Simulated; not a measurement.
# AlH₃O (triplet): correlated methods under varied settings at distance Al1–H4 along a hydrogen transfer = 2.331 Å

What do other methods and options give for AlH₃O (triplet) at this geometry, and how long do they take?

Program: an electronic-structure code, Gaussian basis. Level of theory: the settings change from run to run. These are calculated values, not measurements.

13 further runs of the same task are left out: 9 for a known fault of the program, 4 that didn't finish.

**1. The system**

The geometry derives from fragments relaxed apart (PBE0/def2-TZVP) and kept rigid, so it is no stationary point. A hydrogen atom is moved between rigid fragments.

5 atoms, charge 0, spin multiplicity 3.

Atoms are counted from 1 here; the program's logs count them from 0.

Bond lengths: Al1–H2 1.586 Å, Al1–H3 1.586 Å, H4–O5 0.990 Å. Angles: H2–Al1–H3 120.0°.

**2. MP2 on ROHF/def2-mTZVP**

in.yaml reads:

```yaml
crystal:
  periodic: [false, false, false]
  atoms:
    - {symbol: Al, position_ang: [-1.171294, 0.000000, 0.000000]}
    - {symbol: H, position_ang: [-1.964217, 1.373384, 0.000000]}
    - {symbol: H, position_ang: [-1.964217, -1.373384, 0.000000]}
    - {symbol: H, position_ang: [1.159706, 0.000000, 0.000000]}
    - {symbol: O, position_ang: [2.149706, 0.000000, 0.000000]}
basis:
  gaussian: {orbitals: def2-mTZVP}
magnetization: {spin_polarized: false, initial_magnetization: 2}
correlation: {method: mp2, electrons: valence}
output: {forces: true}
```

Launch:

```sh
$ dft run in.yaml --threads 1 --pin off --events-out ev --progress --plain --max-ram 2393MiB
```

The program printed (excerpt; [...] marks lines left out):

```text
Functional definition: HF
  name "HF"
  cite "Fock, Z. Phys. 61, 126 (1930) doi:10.1007/BF01340294"
  parent pbe
[...]
513 factors; integrals over basis functions are off by at most 1.2e-3 eV
[...]
mean field -8664.88728347 eV, -318.4287343961 hartree, gradient 2.1e-6 eV, S^2 2.000000; 8 other end points of the search recorded, 0 dependent functions left out
[...]
6 core orbitals not correlated: weight in the atoms' cores, before any rotation towards them, 1.000 or more for the frozen orbitals, at most 0.000 for the correlated occupied ones
reference -8664.88728347 eV, -318.4287343961 hartree; 7, 5 occupied and 42, 44 virtual orbitals, 513 factors
second order -5.54528495 eV of doubles, -0.09758180 eV of singles
[...]
Total energy: -8670.53015022 eV, -318.6361059243 hartree
Atom 0 at    -1.171294     0.000000     0.000000 Å, force    -0.441315     0.000000    -0.000000 eV/Å
Atom 1 at    -1.964217     1.373384     0.000000 Å, force    -0.007308     0.074722     0.000000 eV/Å
Atom 2 at    -1.964217    -1.373384     0.000000 Å, force    -0.007308    -0.074722     0.000000 eV/Å
Atom 3 at     1.159706     0.000000     0.000000 Å, force     0.057830    -0.000000     0.000000 eV/Å
Atom 4 at     2.149706     0.000000     0.000000 Å, force     0.398101    -0.000000    -0.000000 eV/Å
Dipole moment:    -0.384995    -0.000000    -0.000000 e Å
```

Run time: 3.8 s. Hardware: 1 thread of Arm Neoverse V1, shared host.

**3. MP2 on UHF/cc-pVDZ**

in.yaml: that of step 2 with these lines changed.

```diff
@@ -9,5 +9,5 @@
 basis:
-  gaussian: {orbitals: def2-mTZVP}
-magnetization: {spin_polarized: false, initial_magnetization: 2}
-correlation: {method: mp2, electrons: valence}
-output: {forces: true}
+  gaussian: {orbitals: cc-pVDZ}
+magnetization: {spin_polarized: true, initial_magnetization: 2}
+correlation: {method: mp2, electrons: all}
+scf: {lower_state_search: full}
```

Same command.

The program printed (excerpt; [...] marks lines left out):

```text
Functional definition: HF
  name "HF"
  cite "Fock, Z. Phys. 61, 126 (1930) doi:10.1007/BF01340294"
  parent pbe
[...]
437 factors; integrals over basis functions are off by at most 1.4e-3 eV
[...]
mean field -8664.44185199 eV, -318.4123650912 hartree, gradient 2.2e-6 eV, S^2 2.011853; 20 other end points of the search recorded, 0 dependent functions left out
reference -8664.44185199 eV, -318.4123650912 hartree; 13, 11 occupied and 34, 36 virtual orbitals, 437 factors
second order -5.86216836 eV of doubles, -0.00000000 eV of singles
Total energy: -8670.30402036 eV, -318.6277958049 hartree
```

Wall time 4.2 s (1 thread of Arm Neoverse V1, shared host).

From the report: ⟨S²⟩ of the determinant 2.012 (pure triplet: 2.00).

**4. HF/cc-pVDZ**

in.yaml: that of step 3 with these lines changed.

```diff
@@ -11,3 +11,4 @@
 magnetization: {spin_polarized: true, initial_magnetization: 2}
-correlation: {method: mp2, electrons: all}
-scf: {lower_state_search: full}
+hamiltonian: {xc: hf}
+accuracy: high
+output: {forces: true, orbitals: {seedname: orbitals}}
```

The command is unchanged.

The program printed (excerpt; [...] marks lines left out):

```text
Functional definition: HF
  name "HF"
  cite "Fock, Z. Phys. 61, 126 (1930) doi:10.1007/BF01340294"
  parent pbe
[...]
931 factors; integrals over basis functions are off by at most 3.5e-9 eV
[...]
mean field -8664.44189808 eV, -318.4123667848 hartree, gradient 3.9e-8 eV, S^2 2.011853; 6 other end points of the search recorded, 0 dependent functions left out
[...]
reference -8664.44189808 eV, -318.4123667848 hartree; 13, 11 occupied and 34, 36 virtual orbitals, 931 factors
Total energy: -8664.44189808 eV, -318.4123667848 hartree
Atom 0 at    -1.171294     0.000000     0.000000 Å, force    -0.549216     0.000000     0.000000 eV/Å
Atom 1 at    -1.964217     1.373384     0.000000 Å, force    -0.030896     0.100278    -0.000000 eV/Å
Atom 2 at    -1.964217    -1.373384     0.000000 Å, force    -0.030896    -0.100278    -0.000000 eV/Å
Atom 3 at     1.159706     0.000000     0.000000 Å, force     1.270621     0.000000     0.000000 eV/Å
Atom 4 at     2.149706     0.000000     0.000000 Å, force    -0.659612    -0.000000    -0.000000 eV/Å
Dipole moment:    -0.353247     0.000000     0.000000 e Å
```

It took 3.9 s on 1 thread of Arm Neoverse V1, shared host.

From the report: ⟨S²⟩ of the determinant 2.012 (pure triplet: 2.00).

**5. CASSCF(2,3)/cc-pVDZ**

in.yaml: that of step 4 with these lines changed.

```diff
@@ -10,5 +10,4 @@
   gaussian: {orbitals: cc-pVDZ}
-magnetization: {spin_polarized: true, initial_magnetization: 2}
-hamiltonian: {xc: hf}
-accuracy: high
-output: {forces: true, orbitals: {seedname: orbitals}}
+magnetization: {spin_polarized: false, initial_magnetization: 2}
+correlation: {active_space: {window: {electrons: 2, orbitals: 3}, states: [{multiplicity: 3, weights: [1, 0.5, 1]}], root: 2}}
+output: {forces: true}
```

Launched as before.

The program printed (excerpt; [...] marks lines left out):

```text
Functional definition: HF
  name "HF"
  cite "Fock, Z. Phys. 61, 126 (1930) doi:10.1007/BF01340294"
  parent pbe
[...]
814 factors; integrals over basis functions are off by at most 2.4e-7 eV
[...]
mean field -8664.28805257 eV, -318.4067130666 hartree, gradient 2.8e-6 eV, S^2 2.000000; 7 other end points of the search recorded, 0 dependent functions left out
reference -8664.28805257 eV, -318.4067130666 hartree; 13, 11 occupied and 34, 36 virtual orbitals, 814 factors
state -8663.63407329 eV, -318.3826797714 hartree
state -8661.36760184 eV, -318.2993884817 hartree
state -8653.72115617 eV, -318.0183867863 hartree
[...]
Total energy: -8653.72115617 eV, -318.0183867863 hartree
Atom 0 at    -1.171294     0.000000     0.000000 Å, force    -0.355567    -0.000000    -0.000000 eV/Å
Atom 1 at    -1.964217     1.373384     0.000000 Å, force     0.379943     0.250756    -0.000000 eV/Å
Atom 2 at    -1.964217    -1.373384     0.000000 Å, force     0.379943    -0.250756     0.000000 eV/Å
Atom 3 at     1.159706     0.000000     0.000000 Å, force    -4.248060    -0.000000     0.000000 eV/Å
Atom 4 at     2.149706     0.000000     0.000000 Å, force     3.843741     0.000000    -0.000000 eV/Å
Dipole moment:     2.003513     0.000000     0.000000 e Å
```

It took 4.1 s on 1 thread of Arm Neoverse V1, shared host.

From the report: 9 determinants; active occupations (of the averaged states) 0.80, 0.60, 0.60.

**6. All runs side by side**

Where basis and cores are those of an earlier UCCSDT(Q)/cc-pVDZ run (-8671.1587 eV), and the state is the same kind, the miss against it is given.

```tsv
level	correlated	functions	energy (eV)	from UCCSDT(Q) (meV)	time
MP2 on ROHF/def2-mTZVP	valence	55	-8670.5302		3.8 s
MP2 on UHF/cc-pVDZ	all	47	-8670.3040		4.2 s
HF/cc-pVDZ		47	-8664.4419	6716.8	3.9 s
CASSCF(2,3)/cc-pVDZ (excited root 2 of an average)		47	-8653.7212		4.1 s
```

**7. Outcome**

| quantity | value |
| --- | --- |
| runs | 4 |
| quickest | MP2 on ROHF/def2-mTZVP, 3.8 s |
| slowest | MP2 on UHF/cc-pVDZ, 4.2 s |

In words: Total energies in different bases, with other cores or another treatment of relativity can't be set against each other. The times lie within a factor of two. Hartree-Fock, CASSCF and CASCI lack dynamic correlation by design.
